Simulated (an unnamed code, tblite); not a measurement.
## Band gap of rock-salt LiBr: levels of theory against measurement

Reference value: 7.6 eV (measured, temperature not stated, no zero-point or thermal correction; as tabulated in Abedi et al. (2022), arXiv:2211.14644).

| level (code) | value (eV) | cell (Å³/atom) | difference (eV) |
|---|---|---|---|
| GFN2-xTB (tblite) | 6.90 | 23.40 | -0.70 |
| LDA+SOC (unnamed code) | 4.46 (direct) | 20.81 | -3.14 |
| PBEsol+SOC (unnamed code) | 4.59 (direct) | 20.81 | -3.01 |
| PBE-D4 (unnamed code) | 5.11 | 20.00 | -2.49 |
| B3LYP (VWN-RPA form) (unnamed code) | 6.60 | 20.81 | -1.00 |
| PBE0 (unnamed code) | 6.84 | 20.81 | -0.76 |
| Hartree–Fock (unnamed code) | 13.12 (direct) | 20.81 | +5.52 |
| G0W0@LDA (unnamed code) | 7.08 (direct) | 20.81 | -0.52 |
| G0W0@PBE+SOC (unnamed code) | 7.07 | 20.81 | -0.53 |

Leaving aside GFN2-xTB (doubt noted below): Once the reference is moved by up to 0.53 eV (a margin picked here for doubts on the reference and the settings, and for temperature and zero-point motion) and values within 0.03 eV count as equal, the nearest can be G0W0@LDA (-0.52 eV) or G0W0@PBE+SOC (-0.53 eV). Among them Hartree–Fock (+5.52 eV) misses by most.

Semilocal Kohn–Sham gaps run low as a rule, and all computed gaps are for a static lattice, while measured ones hold electron–phonon shifts unless said otherwise. Levels without +SOC have no spin–orbit coupling; where heavier elements are present it shifts gaps, mostly down, and can invert bands.  GFN2-xTB, PBE-D4: the gap is read on the k mesh or supercell of the run alone and can be too large. GFN2-xTB: the method was fitted mainly to molecules. G0W0@PBE+SOC: spin–orbit coupling enters as the shift of the gap found with a semilocal functional. Values are at the measured cell; GFN2-xTB at the level's own equilibrium cell; PBE-D4 at the level's own equilibrium cell. Cutoffs and k meshes differ between the levels. The unnamed code's density-functional and Hartree–Fock values are scalar-relativistic unless marked +SOC, with PAW data made under PBE.

Differences are worked out from the printed values.

The unnamed code is a program for electronic structure.
